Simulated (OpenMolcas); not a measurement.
**HF/3-21G run of CHCl2F (dichlorofluoromethane)**

We compute energy and gradient of CHCl2F (dichlorofluoromethane). 

Program for the calculation: OpenMolcas 26.06.

7 further runs of the same task are left out: 7 set aside as unsound or not needed.

## 1. The molecule

CHCl2F has 5 atoms, charge 0, and is taken as a singlet. SMILES: `FC(Cl)Cl`. The shape is that of a PBE0-D4/def2-TZVP optimisation.

Bond lengths: F1–C2 1.340 Å, C2–Cl3 1.759 Å, C2–Cl4 1.759 Å, C2–H5 1.088 Å. Angles: F1–C2–Cl3 109.4°, F1–C2–Cl4 109.4°, Cl3–C2–Cl4 111.6°, F1–C2–H5 109.7°, Cl3–C2–H5 108.4°, Cl4–C2–H5 108.4°.

## 2. Energy and forces at HF/3-21G

Contents of struct.xyz:

```xyz
5

F     -0.590600     0.132500     1.230400
C      0.006400     0.099400     0.030700
Cl     1.459900    -0.886800     0.126900
Cl    -1.120400    -0.525200    -1.167100
H      0.294600     1.106400    -0.262500
```

Contents of calc.input:

```
&GATEWAY
BASLIB
$CurrDir
COORD
struct.xyz
BASIS
3-21G
GROUP
NoSym
&SEWARD
&SCF
THRESHOLDS
1e-10 1e-07 1e-07 1e-05
PRORBITALS
1 2
&ALASKA
```

The basis set 3-21G is read from a file made from the Basis Set Exchange's data (not shown).

The run is started by

```bash
$ export MOLCAS_MEM=1860
$ pymolcas calc.input > calc.log
```

**Question.** What will come out? Wanted: total energy; dipole moment; HOMO energy; LUMO energy; HOMO–LUMO gap; largest force on an atom.

Answer, from the run:

At HF/3-21G:

```
                quantity           value
            total energy  -1051.68498 Eh
           dipole moment          1.86 D
             HOMO energy       -12.78 eV
             LUMO energy         3.77 eV
           HOMO–LUMO gap        16.55 eV
largest force on an atom      2.678 eV/Å
```

The largest force is 2.68 eV/Å: the shape isn't a stationary point for this species at this level. Experiment gives 1.29 D for the dipole moment (NIST CCCBDB), so the computed value is 0.57 D (44 %) too high.

**Sources of the measured values.**

NIST CCCBDB quotes, for the gas: dipole moment 1.29 D.

The OpenMolcas run behind this (5 atoms in its input) needed 2.4 s of wall time on one thread of Arm Neoverse V1. The host was shared with other jobs, which can slow a run.
